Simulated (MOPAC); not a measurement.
A run for MOPAC: PM7 on C3H8 (a complex).

```
PM7 1SCF PRECISE CHARGE=0 THREADS=1
C3H8

C     -0.02385313 1     0.00879321 1    -0.10415846 1
H     -0.36699033 1     1.00581050 1    -0.37762438 1
H      0.89607436 1     0.08771223 1     0.47345059 1
H     -0.78793375 1    -0.48643654 1     0.49342690 1
H      0.16271522 1    -0.57005005 1    -1.00766269 1
C      0.23865798 1    -0.63170144 1     3.72224193 1
C     -0.19825343 1     0.61677491 1     3.65189772 1
H      0.41551567 1    -1.12095681 1     4.67249195 1
H      0.43768181 1    -1.21527586 1     2.83175695 1
H     -0.37436668 1     1.10456881 1     2.70117652 1
H     -0.39739431 1     1.20131994 1     4.54201181 1
```

Output:

```
*******************************************************************************
 **                                                                           **
 **                              MOPAC v23.2.5                                **
 **                                                                           **
 *******************************************************************************
 ** MOPAC's Digital Object Identifier: https://doi.org/10.5281/zenodo.6511958 **
 **                                                                           **
 ** Please cite the open-source release paper for use of this MOPAC version:  **
 ** J. E. Moussa and J. J. P. Stewart (2026)                                  **
 ** MOPAC: An open-source semiempirical molecular orbital program             **
 ** J. Open Source Softw., 11(119), 8025, https://doi.org/10.21105/joss.08025 **
 *******************************************************************************

                              PM7 CALCULATION RESULTS

 *******************************************************************************
 *  PM7        - The PM7 Hamiltonian to be used
 *
 *
 *
 *                 CHARGE ON SYSTEM = 0
 *
 *
 *
 *  PRECISE    - TIGHTER CRITERIA TO BE USED
 *  1SCF       - DO 1 SCF AND THEN STOP
 *  THREADS=1  - MULTI-THREADING NOT USED
 *  T=         - A TIME OF 172800.0 SECONDS REQUESTED
 *  DUMP=N     - RESTART FILE WRITTEN EVERY 7200.0 SECONDS REQUESTED
 *******************************************************************************
PM7 1SCF PRECISE CHARGE=0 THREADS=1
 C3H8

   ATOM   CHEMICAL          X               Y               Z
  NUMBER   SYMBOL      (ANGSTROMS)     (ANGSTROMS)     (ANGSTROMS)

     1       C         -0.02385313  *   0.00879321  *  -0.10415846  *
     2       H         -0.36699033  *   1.00581050  *  -0.37762438  *
     3       H          0.89607436  *   0.08771223  *   0.47345059  *
     4       H         -0.78793375  *  -0.48643654  *   0.49342690  *
     5       H          0.16271522  *  -0.57005005  *  -1.00766269  *
     6       C          0.23865798  *  -0.63170144  *   3.72224193  *
     7       C         -0.19825343  *   0.61677491  *   3.65189772  *
     8       H          0.41551567  *  -1.12095681  *   4.67249195  *
     9       H          0.43768181  *  -1.21527586  *   2.83175695  *
    10       H         -0.37436668  *   1.10456881  *   2.70117652  *
    11       H         -0.39739431  *   1.20131994  *   4.54201181  *



          CARTESIAN COORDINATES

    NO.       ATOM           X           Y           Z

     1         C         -0.0239      0.0088     -0.1042
     2         H         -0.3670      1.0058     -0.3776
     3         H          0.8961      0.0877      0.4735
     4         H         -0.7879     -0.4864      0.4934
     5         H          0.1627     -0.5701     -1.0077
     6         C          0.2387     -0.6317      3.7222
     7         C         -0.1983      0.6168      3.6519
     8         H          0.4155     -1.1210      4.6725
     9         H          0.4377     -1.2153      2.8318
    10         H         -0.3744      1.1046      2.7012
    11         H         -0.3974      1.2013      4.5420

 General Reference for PM7:
 "Optimization of Parameters for Semiempirical Methods VI: More Modifications to the
 NDDO Approximations and Re-optimization of Parameters", J. J. P. Stewart, J. Mol. Mod., 1:32, 19 (2013)
 https://link.springer.com/article/10.1007/s00894-012-1667-x

           Empirical Formula: C3 H8  =    11 atoms



      MOLECULAR POINT GROUP   :   Cs


      RHF CALCULATION, NO. OF DOUBLY OCCUPIED LEVELS = 10


 -------------------------------------------------------------------------------
 PM7 1SCF PRECISE CHARGE=0 THREADS=1
 C3H8



     1SCF WAS SPECIFIED, SO BFGS WAS NOT USED
     SCF FIELD WAS ACHIEVED


                              PM7 CALCULATION
                                                       MOPAC v23.2.5 Linux




          FINAL HEAT OF FORMATION =         -0.68148 KCAL/MOL =      -2.85133 KJ/MOL


          COSMO AREA              =        114.65 SQUARE ANGSTROMS
          COSMO VOLUME            =         95.23 CUBIC ANGSTROMS

          IONIZATION POTENTIAL    =         10.781556 EV
          HOMO LUMO ENERGIES (EV) =        -10.782  1.034
          NO. OF FILLED LEVELS    =         10
          MOLECULAR WEIGHT        =         44.0962         POINT GROUP:  Cs

          MOLECULAR DIMENSIONS (Angstroms)

            Atom       Atom       Distance
            H    11    H     5     5.85238
            H     8    H     2     3.75124
            H     4    H     3     1.77929


          SCF CALCULATIONS        =          1





   ATOM   CHEMICAL          X               Y               Z
  NUMBER   SYMBOL      (ANGSTROMS)     (ANGSTROMS)     (ANGSTROMS)

     1       C         -0.02385313  *   0.00879321  *  -0.10415846  *
     2       H         -0.36699033  *   1.00581050  *  -0.37762438  *
     3       H          0.89607436  *   0.08771223  *   0.47345059  *
     4       H         -0.78793375  *  -0.48643654  *   0.49342690  *
     5       H          0.16271522  *  -0.57005005  *  -1.00766269  *
     6       C          0.23865798  *  -0.63170144  *   3.72224193  *
     7       C         -0.19825343  *   0.61677491  *   3.65189772  *
     8       H          0.41551567  *  -1.12095681  *   4.67249195  *
     9       H          0.43768181  *  -1.21527586  *   2.83175695  *
    10       H         -0.37436668  *   1.10456881  *   2.70117652  *
    11       H         -0.39739431  *   1.20131994  *   4.54201181  *

                             CARTESIAN COORDINATES

   1    C       -0.023853130     0.008793210    -0.104158460
   2    H       -0.366990330     1.005810500    -0.377624380
   3    H        0.896074360     0.087712230     0.473450590
   4    H       -0.787933750    -0.486436540     0.493426900
   5    H        0.162715220    -0.570050050    -1.007662690
   6    C        0.238657980    -0.631701440     3.722241930
   7    C       -0.198253430     0.616774910     3.651897720
   8    H        0.415515670    -1.120956810     4.672491950
   9    H        0.437681810    -1.215275860     2.831756950
  10    H       -0.374366680     1.104568810     2.701176520
  11    H       -0.397394310     1.201319940     4.542011810


           Empirical Formula: C3 H8  =    11 atoms



      MOLECULAR POINT GROUP   :   Cs


                  EIGENVALUES
 -26.97970 -24.94431 -20.07099 -16.35338 -14.32653 -13.73224 -13.73215 -13.68197
 -12.11371 -10.78156   1.03395   5.46089   5.63188   5.86265   5.87177   5.87267
   6.39212   6.48310   6.49422   7.36403


              NET ATOMIC CHARGES AND DIPOLE CONTRIBUTIONS

  ATOM NO.   TYPE          CHARGE      No. of ELECS.   s-Pop       p-Pop
    1          C          -0.605374        4.6054     1.04725     3.55812
    2          H           0.150933        0.8491     0.84907
    3          H           0.151455        0.8485     0.84854
    4          H           0.151498        0.8485     0.84850
    5          H           0.151815        0.8482     0.84818
    6          C          -0.285099        4.2851     1.09814     3.18696
    7          C          -0.284213        4.2842     1.09845     3.18576
    8          H           0.142062        0.8579     0.85794
    9          H           0.141860        0.8581     0.85814
   10          H           0.143151        0.8568     0.85685
   11          H           0.141912        0.8581     0.85809
 DIPOLE           X         Y         Z       TOTAL
 POINT-CHG.    -0.002     0.006    -0.014     0.015
 HYBRID        -0.000     0.000     0.000     0.001
 SUM           -0.002     0.007    -0.013     0.015


          ATOMIC ORBITAL ELECTRON POPULATIONS

     Atom    s        px        py        pz
    1  C   1.04725   1.18581   1.18608   1.18624
    2  H   0.84907
    3  H   0.84854
    4  H   0.84850
    5  H   0.84818
    6  C   1.09814   1.00611   1.04344   1.13741
    7  C   1.09845   1.00446   1.04324   1.13806
    8  H   0.85794
    9  H   0.85814
   10  H   0.85685
   11  H   0.85809

 **********************
 *                    *
 * JOB ENDED NORMALLY *
 *                    *
 **********************




 == MOPAC DONE ==
```

The run finished.

Cost: about 0.03 core-seconds (a rough figure).
